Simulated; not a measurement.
In plane-wave PAW LDA, CsI in the CsCl type structure (Pm-3m) relaxes to a = 4.401 Å. Cs has 8 nearest neighbours from 3.81 Å (cubic); I has 8 nearest neighbours from 3.81 Å (cubic). Against the elements it lies at -1.59 eV/atom, with no fitted shifts.

The Kohn–Sham gap is 3.80 eV (indirect). The valence maximum lies at M and the conduction minimum at Γ. The hole mass is 0.32, 2.2, 2.2 mₑ (principal values).

The bulk modulus is 17.0 GPa.

Measured, for comparison: gap (eV) 6.20 [temperature not stated; as given in arXiv:cond-mat/9809176] against 3.80 (no spin–orbit coupling); ΔH_f (eV/atom) -1.80 [room temperature; 298 K; as given in Amanda Wang, Ryan Kingsbury, Matthew McDermott et al., Scientific Reports (2021), doi:10.1038/s41598-021-94550-5] against -1.59. The calculation is for a static lattice.

The LDA relaxation kept the symmetry of its start. The references are the lowest solids computed at this level, not always the standard phases. Spin–orbit coupling is left out wherever it is not named.

Potentials: the later of the program's two PAW sets.
